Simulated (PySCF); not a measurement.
# MP2/pcseg-3 run of MgHF (SMILES [F][MgH])

Aim: the electrostatic solvation energy at fixed shape (ddPCM, dichloromethane) of MgHF at MP2/pcseg-3, from 2 runs. 

The calculation is run with PySCF 2.14.0.

4 further runs of the same task are left out: 3 that didn't finish, 1 set aside as unsound or not needed.

**1. The system as given**

MgHF: 3 atoms, total charge 0, spin state singlet. As SMILES, `[F][MgH]`. Geometry: relaxed at PBE0-D4/def2-TZVP.

Bond lengths: F1–Mg2 1.756 Å, Mg2–H3 1.687 Å. Angles: F1–Mg2–H3 180.0°.

**2. A single-point energy at MP2/pcseg-3**

Contents of job.py:

```python
from pyscf import gto, scf, mp

mol = gto.M(
    atom=[
    ('F', (-1.378600, 0.792200, -0.675100)),
    ('Mg', (0.014500, -0.032400, 0.004400)),
    ('H', (1.353200, -0.824800, 0.657400)),
],
    max_memory=1860,
    basis='pcseg-3',
    verbose=4,
    charge=0,
)

calc0 = scf.RHF(mol)
calc0.kernel()

pt = mp.MP2(calc0).run()
etot = pt.e_tot
print('Final energy', etot)
dip = calc0.dip_moment()
pop, q = calc0.mulliken_pop()
```

Launch:

```bash
$ OMP_NUM_THREADS=1 python job.py
```

Output:

```text
PySCF version 2.14.0

[INPUT] num. atoms = 3
[INPUT] num. electrons = 22
[INPUT] charge = 0
[INPUT] spin (= nelec alpha-beta = 2S) = 0
[INPUT] symmetry False subgroup None
[INPUT] Mole.unit = angstrom
[INPUT] Symbol           X                Y                Z      unit          X                Y                Z       unit  Magmom
[INPUT]  1 F     -1.378600000000   0.792200000000  -0.675100000000 AA   -2.605176435325   1.497041035880  -1.275754106694 Bohr   0.0
[INPUT]  2 Mg     0.014500000000  -0.032400000000   0.004400000000 AA    0.027401028806  -0.061227126436   0.008314794948 Bohr   0.0
[INPUT]  3 H      1.353200000000  -0.824800000000   0.657400000000 AA    2.557177391761  -1.558646107541   1.242305954289 Bohr   0.0

nuclear repulsion = 37.6993299088307
number of shells = 13
number of NR pGTOs = 197
number of NR cGTOs = 128
basis = pcseg-3
ecp = {}

******** <class 'pyscf.scf.hf.RHF'> ********
method = RHF
initial guess = minao
damping factor = 0
level_shift factor = 0
DIIS = <class 'pyscf.scf.diis.CDIIS'>
diis_start_cycle = 1
diis_space = 8
diis_damp = 0
SCF conv_tol = 1e-09
SCF conv_tol_grad = None
SCF max_cycles = 50
direct_scf = True
direct_scf_tol = 1e-13
Set gradient conv threshold to 3.16228e-05
Initial guess from minao.
init E= -299.386391969059
  HOMO = -0.382550793699799  LUMO = -0.0447657088061817  gap/eV = 9.19160
cycle= 1 E= -299.641477425938  delta_E= -0.255  |g|= 0.607  |ddm|= 1.27
  HOMO = -0.396600131259257  LUMO = 0.0293896896280121  gap/eV = 11.59177
cycle= 2 E= -299.696120323384  delta_E= -0.0546  |g|= 0.478  |ddm|= 0.466
  HOMO = -0.426016842564493  LUMO = 0.0311428871652738  gap/eV = 12.43995
cycle= 3 E= -299.726904188432  delta_E= -0.0308  |g|= 0.0342  |ddm|= 0.158
  HOMO = -0.411189280310303  LUMO = 0.034217245745147  gap/eV = 12.12013
cycle= 4 E= -299.72783306202  delta_E= -0.000929  |g|= 0.00663  |ddm|= 0.068
  HOMO = -0.411859715456693  LUMO = 0.0337395407325213  gap/eV = 12.12537
cycle= 5 E= -299.727870590613  delta_E= -3.75e-05  |g|= 0.00128  |ddm|= 0.0174
  HOMO = -0.411723679655616  LUMO = 0.0336261591905524  gap/eV = 12.11859
cycle= 6 E= -299.72787178711  delta_E= -1.2e-06  |g|= 0.000194  |ddm|= 0.00435
  HOMO = -0.411706964130964  LUMO = 0.0336074394459022  gap/eV = 12.11762
cycle= 7 E= -299.727871815993  delta_E= -2.89e-08  |g|= 4.08e-05  |ddm|= 0.000879
  HOMO = -0.41171156454179  LUMO = 0.033605549652426  gap/eV = 12.11770
cycle= 8 E= -299.72787181682  delta_E= -8.28e-10  |g|= 8e-06  |ddm|= 0.000123
  HOMO = -0.411711822260706  LUMO = 0.0336056984759863  gap/eV = 12.11771
Extra cycle  E= -299.727871816849  delta_E= -2.88e-11  |g|= 3.06e-06  |ddm|= 1.35e-05
converged SCF energy = -299.727871816849

******** <class 'pyscf.mp.mp2.RMP2'> ********
nocc = 11, nmo = 128
E(RMP2) = -300.160734445315  E_corr = -0.432862628466317
E(SCS-RMP2) = -300.156891646769  E_corr = -0.429019829920187
E_corr(same-spin) = -0.104325374122377
E_corr(oppo-spin) = -0.32853725434394
Final energy -300.16073444531526
Dipole moment(X, Y, Z, Debye):  1.12281, -0.66461,  0.54757
 ** Mulliken pop  **
pop of  0 F 1s            0.88168
pop of  0 F 2s            1.09339
pop of  0 F 3s            0.46302
pop of  0 F 4s            1.07024
pop of  0 F 5s            0.46881
pop of  0 F 2px           0.73339
pop of  0 F 2py           0.73701
pop of  0 F 2pz           0.73763
pop of  0 F 3px           0.64324
pop of  0 F 3py           0.64334
pop of  0 F 3pz           0.64335
pop of  0 F 4px           0.43734
pop of  0 F 4py           0.44845
pop of  0 F 4pz           0.45038
pop of  0 F 5px           0.09177
pop of  0 F 5py           0.10606
pop of  0 F 5pz           0.10854
pop of  0 F 3dxy          0.00000
pop of  0 F 3dyz          0.00000
pop of  0 F 3dz^2         0.00000
pop of  0 F 3dxz          0.00000
pop of  0 F 3dx2-y2       0.00000
pop of  0 F 4dxy          0.00003
pop of  0 F 4dyz          0.00001
pop of  0 F 4dz^2         0.00002
pop of  0 F 4dxz          0.00003
pop of  0 F 4dx2-y2       0.00003
pop of  0 F 5dxy          0.00053
pop of  0 F 5dyz          0.00021
pop of  0 F 5dz^2         0.00025
pop of  0 F 5dxz          0.00045
pop of  0 F 5dx2-y2       0.00044
pop of  0 F 6dxy         -0.00018
pop of  0 F 6dyz          0.00026
pop of  0 F 6dz^2         0.00056
pop of  0 F 6dxz          0.00024
pop of  0 F 6dx2-y2       0.00102
pop of  0 F 4f-3          0.00000
pop of  0 F 4f-2         -0.00000
pop of  0 F 4f-1         -0.00000
pop of  0 F 4f+0          0.00000
pop of  0 F 4f+1         -0.00000
pop of  0 F 4f+2         -0.00000
pop of  0 F 4f+3         -0.00000
pop of  0 F 5f-3         -0.00004
pop of  0 F 5f-2         -0.00002
pop of  0 F 5f-1          0.00001
pop of  0 F 5f+0         -0.00002
pop of  0 F 5f+1          0.00003
pop of  0 F 5f+2          0.00001
pop of  0 F 5f+3          0.00005
pop of  0 F 5g-4         -0.00000
pop of  0 F 5g-3         -0.00000
pop of  0 F 5g-2          0.00000
pop of  0 F 5g-1         -0.00000
pop of  0 F 5g+0          0.00000
pop of  0 F 5g+1         -0.00000
pop of  0 F 5g+2          0.00000
pop of  0 F 5g+3          0.00000
pop of  0 F 5g+4          0.00000
pop of  1 Mg 1s           1.99934
pop of  1 Mg 2s           1.26150
pop of  1 Mg 3s           0.72611
pop of  1 Mg 4s           0.14627
pop of  1 Mg 5s           0.23697
pop of  1 Mg 6s           0.02147
pop of  1 Mg 2px          1.95913
pop of  1 Mg 2py          1.95453
pop of  1 Mg 2pz          1.95373
pop of  1 Mg 3px          0.07705
pop of  1 Mg 3py          0.06357
pop of  1 Mg 3pz          0.06123
pop of  1 Mg 4px          0.11234
pop of  1 Mg 4py          0.04606
pop of  1 Mg 4pz          0.03458
pop of  1 Mg 5px          0.03581
pop of  1 Mg 5py          0.01348
pop of  1 Mg 5pz          0.00962
pop of  1 Mg 3dxy         0.00163
pop of  1 Mg 3dyz         0.00049
pop of  1 Mg 3dz^2        0.00050
pop of  1 Mg 3dxz         0.00123
pop of  1 Mg 3dx2-y2      0.00085
pop of  1 Mg 4dxy         0.01924
pop of  1 Mg 4dyz         0.00777
pop of  1 Mg 4dz^2        0.00974
pop of  1 Mg 4dxz         0.01691
pop of  1 Mg 4dx2-y2      0.01709
pop of  1 Mg 4f-3         0.00391
pop of  1 Mg 4f-2         0.00401
pop of  1 Mg 4f-1         0.00141
pop of  1 Mg 4f+0         0.00171
pop of  1 Mg 4f+1         0.00397
pop of  1 Mg 4f+2         0.00282
pop of  1 Mg 4f+3         0.00490
pop of  2 H 1s            0.24887
pop of  2 H 2s            0.42768
pop of  2 H 3s            0.62313
pop of  2 H 4s            0.11418
pop of  2 H 2px           0.00001
pop of  2 H 2py           0.00000
pop of  2 H 2pz           0.00000
pop of  2 H 3px           0.00014
pop of  2 H 3py           0.00005
pop of  2 H 3pz           0.00003
pop of  2 H 4px           0.00208
pop of  2 H 4py           0.00073
pop of  2 H 4pz           0.00050
pop of  2 H 5px           0.00658
pop of  2 H 5py           0.00236
pop of  2 H 5pz           0.00163
pop of  2 H 3dxy          0.00001
pop of  2 H 3dyz          0.00000
pop of  2 H 3dz^2         0.00000
pop of  2 H 3dxz          0.00000
pop of  2 H 3dx2-y2       0.00000
pop of  2 H 4dxy         -0.00022
pop of  2 H 4dyz         -0.00005
pop of  2 H 4dz^2        -0.00004
pop of  2 H 4dxz         -0.00015
pop of  2 H 4dx2-y2      -0.00007
pop of  2 H 4f-3         -0.00000
pop of  2 H 4f-2         -0.00000
pop of  2 H 4f-1         -0.00000
pop of  2 H 4f+0         -0.00000
pop of  2 H 4f+1         -0.00000
pop of  2 H 4f+2         -0.00000
pop of  2 H 4f+3          0.00000
 ** Mulliken atomic charges  **
charge of    0F =     -0.76157
charge of    1Mg =      1.18903
charge of    2H =     -0.42746
```

It took 6 s on 1 thread of Arm Neoverse V1, shared host; peak memory 0.46 GiB.

**3. A single-point energy at MP2/pcseg-3 (ddPCM dichloromethane)**

Contents of calc.py:

```python
# [F][MgH]
from pyscf import gto, scf, mp, solvent

mol = gto.M(
    atom=[
    ('F', (-1.378600, 0.792200, -0.675100)),
    ('Mg', (0.014500, -0.032400, 0.004400)),
    ('H', (1.353200, -0.824800, 0.657400)),
],
    charge=0,
    max_memory=1860,
    verbose=4,
    spin=0,
    basis='pcseg-3',
)

mf = scf.RHF(mol)
mf = solvent.ddPCM(mf)
mf.with_solvent.eps = 8.93  # dichloromethane
mf.kernel()

pt = mp.MP2(mf).run()
etot = pt.e_tot
print('Final energy', etot)
dip = mf.dip_moment()
pop, q = mf.mulliken_pop()
```

Launch:

```bash
$ OMP_NUM_THREADS=1 python calc.py
```

Output:

```text
PySCF version 2.14.0

[INPUT] num. atoms = 3
[INPUT] num. electrons = 22
[INPUT] charge = 0
[INPUT] spin (= nelec alpha-beta = 2S) = 0
[INPUT] symmetry False subgroup None
[INPUT] Mole.unit = angstrom
[INPUT] Symbol           X                Y                Z      unit          X                Y                Z       unit  Magmom
[INPUT]  1 F     -1.378600000000   0.792200000000  -0.675100000000 AA   -2.605176435325   1.497041035880  -1.275754106694 Bohr   0.0
[INPUT]  2 Mg     0.014500000000  -0.032400000000   0.004400000000 AA    0.027401028806  -0.061227126436   0.008314794948 Bohr   0.0
[INPUT]  3 H      1.353200000000  -0.824800000000   0.657400000000 AA    2.557177391761  -1.558646107541   1.242305954289 Bohr   0.0

nuclear repulsion = 37.6993299088307
number of shells = 13
number of NR pGTOs = 197
number of NR cGTOs = 128
basis = pcseg-3
ecp = {}

******** <class 'pyscf.solvent._attach_solvent.ddPCMRHF'> ********
method = ddPCMRHF
initial guess = minao
damping factor = 0
level_shift factor = 0
DIIS = <class 'pyscf.scf.diis.CDIIS'>
diis_start_cycle = 1
diis_space = 8
diis_damp = 0
SCF conv_tol = 1e-09
SCF conv_tol_grad = None
SCF max_cycles = 50
direct_scf = True
direct_scf_tol = 1e-13
<class 'pyscf.solvent.ddpcm.ddPCM'> does not have attributes  method
******** <class 'pyscf.solvent.ddpcm.ddPCM'> (In testing) ********

WARN: ddPCM is an experimental feature. It is still in testing.
Features and APIs may be changed in the future.

lebedev_order = 17 (110 grids per sphere)
lmax = 6
eta = 0.1
eps = 8.93
frozen = False
equilibrium_solvation = False
radial grids:
    Treutler-Ahlrichs [JCP 102, 346 (1995); DOI:10.1063/1.469408] (M4) radial grids

[... 9 lines left out ...]
Solvent Energy = -0.00382207065923712
[... 3 lines left out ...]
Solvent Energy = -0.0266991760531762
[... 3 lines left out ...]
Solvent Energy = -0.0280093587125403
[... 3 lines left out ...]
Solvent Energy = -0.0302827986692859
[... 3 lines left out ...]
Solvent Energy = -0.0321492293810757
[... 3 lines left out ...]
Solvent Energy = -0.0327504132691085
[... 3 lines left out ...]
Solvent Energy = -0.0329470779162943
[... 3 lines left out ...]
Solvent Energy = -0.0329765450648386
[... 3 lines left out ...]
Solvent Energy = -0.0329778992021188
[... 3 lines left out ...]
Solvent Energy = -0.0329776440525618
[... 3 lines left out ...]
Solvent Energy = -0.0329776146440198
[... 3 lines left out ...]
Solvent Energy = -0.0329776153737763
[... 3 lines left out ...]
Solvent Energy = -0.0329776163502385
[... 1 line left out ...]
converged SCF energy = -299.755880240611
[... 7 lines left out ...]
Final energy -300.1860422089787
Dipole moment(X, Y, Z, Debye):  0.78446, -0.46877,  0.38009
[... 93 lines left out ...]
pop of  1 Mg 4f+1         0.00371
pop of  1 Mg 4f+2         0.00268
pop of  1 Mg 4f+3         0.00458
pop of  2 H 1s            0.25731
pop of  2 H 2s            0.43425
pop of  2 H 3s            0.73645
pop of  2 H 4s            0.19168
pop of  2 H 2px           0.00001
pop of  2 H 2py           0.00000
pop of  2 H 2pz           0.00000
pop of  2 H 3px           0.00008
pop of  2 H 3py           0.00003
pop of  2 H 3pz           0.00002
pop of  2 H 4px           0.00148
pop of  2 H 4py           0.00052
pop of  2 H 4pz           0.00035
pop of  2 H 5px           0.00352
pop of  2 H 5py           0.00132
pop of  2 H 5pz           0.00092
pop of  2 H 3dxy          0.00001
pop of  2 H 3dyz          0.00000
pop of  2 H 3dz^2         0.00000
pop of  2 H 3dxz          0.00001
pop of  2 H 3dx2-y2       0.00000
pop of  2 H 4dxy         -0.00024
pop of  2 H 4dyz         -0.00006
pop of  2 H 4dz^2        -0.00005
pop of  2 H 4dxz         -0.00017
pop of  2 H 4dx2-y2      -0.00008
pop of  2 H 4f-3         -0.00000
pop of  2 H 4f-2         -0.00000
pop of  2 H 4f-1         -0.00000
pop of  2 H 4f+0         -0.00000
pop of  2 H 4f+1         -0.00000
pop of  2 H 4f+2         -0.00000
pop of  2 H 4f+3         -0.00000
 ** Mulliken atomic charges  **
charge of    0F =     -0.80407
charge of    1Mg =      1.43145
charge of    2H =     -0.62738
```

Run time: 13 s. Hardware: 1 thread of Arm Neoverse V1, shared host; peak memory 0.49 GiB.

**4. Outcome**

Level: MP2/pcseg-3.

```
                                                     quantity          value
                                      gas phase: total energy  -300.16073 Eh
              gas phase: dipole moment (Hartree–Fock density)         1.42 D
               gas phase: HOMO energy (Hartree–Fock orbitals)      -11.20 eV
               gas phase: LUMO energy (Hartree–Fock orbitals)        0.91 eV
             gas phase: HOMO–LUMO gap (Hartree–Fock orbitals)       12.12 eV
                                gas phase: correlation energy     -432.9 mEh
                         ddPCM, dichloromethane: total energy  -300.18604 Eh
 ddPCM, dichloromethane: dipole moment (Hartree–Fock density)         0.99 D
  ddPCM, dichloromethane: HOMO energy (Hartree–Fock orbitals)      -10.39 eV
  ddPCM, dichloromethane: LUMO energy (Hartree–Fock orbitals)        1.64 eV
ddPCM, dichloromethane: HOMO–LUMO gap (Hartree–Fock orbitals)       12.03 eV
                   ddPCM, dichloromethane: correlation energy     -430.2 mEh
           ddPCM, dichloromethane: solvent term in the energy   -86.6 kJ/mol
             energy change from gas to solvent at fixed shape      -0.689 eV
```

What this shows: The solvent model (ddPCM, dichloromethane) lowers the energy by 0.69 eV (−15.9 kcal/mol) at the same shape. It holds the electrostatic part alone, without cavity or dispersion terms. Mulliken charges (gas phase) of the mean-field density run from -0.76 on F1 to +1.19 on Mg2. Mulliken charges (ddPCM, dichloromethane) of the mean-field density run from -0.80 on F1 to +1.43 on Mg2; they depend strongly on the basis.
